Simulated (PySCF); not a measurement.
# BH2O (SMILES [BH]O) at USVWN5/STO-6G

What is the energy change on altering one bond length of BH2O at USVWN5/STO-6G? Input form: a Python script.

The calculation is run with PySCF 2.14.0.

21 further runs of the same task are left out: 8 that didn't finish, 13 set aside as unsound or not needed.

## 1. The structure to begin with

BH2O: 4 atoms, total charge 0, spin state doublet. As SMILES, `[BH]O`. The shape is that of a PBE0-D4/def2-TZVP optimisation.

Bond lengths: B1–O2 1.333 Å, B1–H3 1.201 Å, O2–H4 0.961 Å. Angles: B1–O2–H4 114.6°, O2–B1–H3 121.0°.

## 2. The energy at USVWN5/STO-6G

calc.py

```python
# [BH]O
from pyscf import gto, dft

mol = gto.M(
    atom='''
B   -0.006100  -0.485500   0.388300
O    0.119700   0.544500  -0.448600
H   -1.064200  -1.032400   0.540300
H    1.006100   0.913200  -0.500300
''',
    charge=0,
    spin=1,
    max_memory=1860,
    verbose=3,
    basis='sto-6g',
)

mf = dft.UKS(mol)
mf.xc = 'svwn'
mf.conv_tol = 1e-10
mf.grids.level = 5
mf.kernel()
if not mf.converged:
    mf = mf.newton().run(mf.mo_coeff, mf.mo_occ)

e_tot = mf.e_tot
print('E = %.10f Eh' % e_tot)
```

The run is started by

```
$ OMP_NUM_THREADS=1 python calc.py
```

The program printed:

```text
converged SCF energy = -99.949770828057  <S^2> = 0.75252436  2S+1 = 2.0025228
E = -99.9497708281 Eh
```

It took 2.2 s on 1 thread of Arm Neoverse V1, shared host; peak memory 0.13 GiB.

## 3. The distorted shape at the same level

geometry.xyz

```xyz
4
BH2O
B     -0.106744    -1.309530     1.057845
O      0.119700     0.544500    -0.448600
H     -1.164844    -1.856430     1.209845
H      1.006100     0.913200    -0.500300
```

calc.py

```python
from pyscf import gto, dft

molecule = gto.M(
    atom='geometry.xyz',
    basis='sto-6g',
    max_memory=1860,
    charge=0,
    spin=1,
    verbose=4,
)

calc0 = dft.UKS(molecule, xc='svwn')
calc0.conv_tol = 1e-10
calc0.grids.level = 5
calc0.kernel()
if not calc0.converged:
    calc0 = calc0.newton().run(calc0.mo_coeff, calc0.mo_occ)

energy = calc0.e_tot
print('E(%s) = %.9f' % ('SVWN5', energy))
```

The run is started by

```
$ OMP_NUM_THREADS=1 python calc.py
```

The program printed:

```text
PySCF version 2.14.0

[INPUT] num. atoms = 4
[INPUT] num. electrons = 15
[INPUT] charge = 0
[INPUT] spin (= nelec alpha-beta = 2S) = 1
[INPUT] symmetry False subgroup None
[INPUT] Mole.unit = angstrom
[INPUT] Symbol           X                Y                Z      unit          X                Y                Z       unit  Magmom
[INPUT]  1 B     -0.106744000000  -1.309530000000   1.057845000000 AA   -0.201716925441  -2.474653051902   1.999037332241 Bohr   0.0
[INPUT]  2 O      0.119700000000   0.544500000000  -0.448600000000 AA    0.226200217110   1.028955874826  -0.847731139480 Bohr   0.0
[INPUT]  3 H     -1.164844000000  -1.856430000000   1.209845000000 AA   -2.201236137843  -3.508144269426   2.286275703174 Bohr   0.0
[INPUT]  4 H      1.006100000000   0.913200000000  -0.500300000000 AA    1.901253453925   1.725697896953  -0.945429980120 Bohr   0.0

nuclear repulsion = 17.7929086425549
number of shells = 8
number of NR pGTOs = 72
number of NR cGTOs = 12
basis = sto-6g
ecp = {}

******** <class 'pyscf.dft.uks.UKS'> ********
method = UKS
initial guess = minao
damping factor = 0
level_shift factor = 0
DIIS = <class 'pyscf.scf.diis.CDIIS'>
diis_start_cycle = 1
diis_space = 8
diis_damp = 0
SCF conv_tol = 1e-10
SCF conv_tol_grad = None
SCF max_cycles = 50
direct_scf = True
direct_scf_tol = 1e-13
number electrons alpha = 8  beta = 7
XC library pyscf.dft.libxc version 7.0.0
    S. Lehtola, C. Steigemann, M. J.T. Oliveira, and M. A.L. Marques.,  SoftwareX 7, 1–5 (2018)
XC functionals = svwn
    P. A. M. Dirac.,  Math. Proc. Cambridge Philos. Soc. 26, 376 (1930)
    F. Bloch.,  Z. Phys. 57, 545 (1929)
    S. H. Vosko, L. Wilk, and M. Nusair.,  Can. J. Phys. 58, 1200 (1980)
radial grids:
    Treutler-Ahlrichs [JCP 102, 346 (1995); DOI:10.1063/1.469408] (M4) radial grids

becke partition: Becke, JCP 88, 2547 (1988); DOI:10.1063/1.454033
pruning grids: <function nwchem_prune>
grids dens level: 5
symmetrized grids: False
atomic radii adjust function: <function treutler_atomic_radii_adjust>
small_rho_cutoff = 0
Set gradient conv threshold to 1e-05
tot grids = 133216
init E= -99.6018608859513
[... the frontier-level lines of each cycle are left out ...]

cycle= 1 E= -99.3392427082873  delta_E= 0.263  |g|= 0.482  |ddm|= 1.58
cycle= 2 E= -91.9236667084309  delta_E= 7.42  |g|= 1.51  |ddm|= 3.29
cycle= 3 E= -99.3795060548686  delta_E= -7.46  |g|= 0.373  |ddm|= 3.29
cycle= 4 E= -99.6578497199336  delta_E= -0.278  |g|= 0.199  |ddm|= 0.79
cycle= 5 E= -99.6639546282158  delta_E= -0.0061  |g|= 0.198  |ddm|= 0.162
cycle= 6 E= -99.5294230366351  delta_E= 0.135  |g|= 0.351  |ddm|= 0.426
cycle= 7 E= -99.6287852186036  delta_E= -0.0994  |g|= 0.25  |ddm|= 0.289
cycle= 8 E= -99.6021483826408  delta_E= 0.0266  |g|= 0.282  |ddm|= 0.086
cycle= 9 E= -99.6077097975416  delta_E= -0.00556  |g|= 0.275  |ddm|= 0.0201
cycle= 10 E= -99.6084102101375  delta_E= -0.0007  |g|= 0.275  |ddm|= 0.0373
cycle= 11 E= -99.5056283472894  delta_E= 0.103  |g|= 0.557  |ddm|= 1.09
cycle= 12 E= -99.6376897904496  delta_E= -0.132  |g|= 0.236  |ddm|= 1.02
cycle= 13 E= -99.633910250171  delta_E= 0.00378  |g|= 0.242  |ddm|= 0.0259
cycle= 14 E= -99.6546486447888  delta_E= -0.0207  |g|= 0.207  |ddm|= 0.0813
cycle= 15 E= -99.6922713689623  delta_E= -0.0376  |g|= 0.0946  |ddm|= 0.223
cycle= 16 E= -99.7000128697532  delta_E= -0.00774  |g|= 0.0267  |ddm|= 0.113
cycle= 17 E= -99.7006514844021  delta_E= -0.000639  |g|= 0.00645  |ddm|= 0.0591
cycle= 18 E= -99.7006959251429  delta_E= -4.44e-05  |g|= 0.00569  |ddm|= 0.0258
cycle= 19 E= -99.7007793299083  delta_E= -8.34e-05  |g|= 0.00358  |ddm|= 0.072
cycle= 20 E= -99.7007957214  delta_E= -1.64e-05  |g|= 0.00229  |ddm|= 0.0475
cycle= 21 E= -99.7008002209626  delta_E= -4.5e-06  |g|= 0.000563  |ddm|= 0.00464
cycle= 22 E= -99.7008005650928  delta_E= -3.44e-07  |g|= 2.97e-05  |ddm|= 0.00411
cycle= 23 E= -99.7008005687489  delta_E= -3.66e-09  |g|= 4.17e-05  |ddm|= 0.000963
cycle= 24 E= -99.7008005700725  delta_E= -1.32e-09  |g|= 1.88e-05  |ddm|= 8.71e-05
cycle= 25 E= -99.700800570386  delta_E= -3.14e-10  |g|= 3.99e-06  |ddm|= 6.54e-05
cycle= 26 E= -99.7008005703979  delta_E= -1.19e-11  |g|= 1.52e-06  |ddm|= 5.33e-06
Extra cycle  E= -99.7008005700276  delta_E= 3.7e-10  |g|= 2.13e-05  |ddm|= 3.4e-05
converged SCF energy = -99.7008005700276  <S^2> = 0.82886959  2S+1 = 2.0773729
E(SVWN5) = -99.700800570
```

Wall time 4.2 s (1 thread of Arm Neoverse V1, shared host); peak memory 0.13 GiB.

## 4. What came out

At USVWN5/STO-6G:

| quantity | value |
| --- | --- |
| first shape: total energy | -99.94977 Eh |
| first shape: dipole moment | 2.00 D |
| first shape: HOMO energy (highest over α and β) | -0.51 eV |
| first shape: LUMO energy (lowest over α and β) | 1.88 eV |
| first shape: ⟨S²⟩ | 0.753 |
| distorted shape: total energy | -99.70080 Eh |
| distorted shape: dipole moment | 1.09 D |
| distorted shape: HOMO energy (highest over α and β) | -1.58 eV |
| distorted shape: LUMO energy (lowest over α and β) | -0.64 eV |
| distorted shape: ⟨S²⟩ | 0.829 |
| energy change with the B1–O2 bond stretched from 1.333 to 2.400 Å | 6.775 eV |

**Reading.** With the B1–O2 bond stretched from 1.333 to 2.400 Å the energy rises by 6.77 eV (156 kcal/mol). The first shape isn't relaxed at this level, so the change isn't measured from a minimum. The minimal basis adds a large error of its own. Mulliken charges (distorted shape) run from -0.26 on O2 to +0.18 on H4; they depend strongly on the basis.
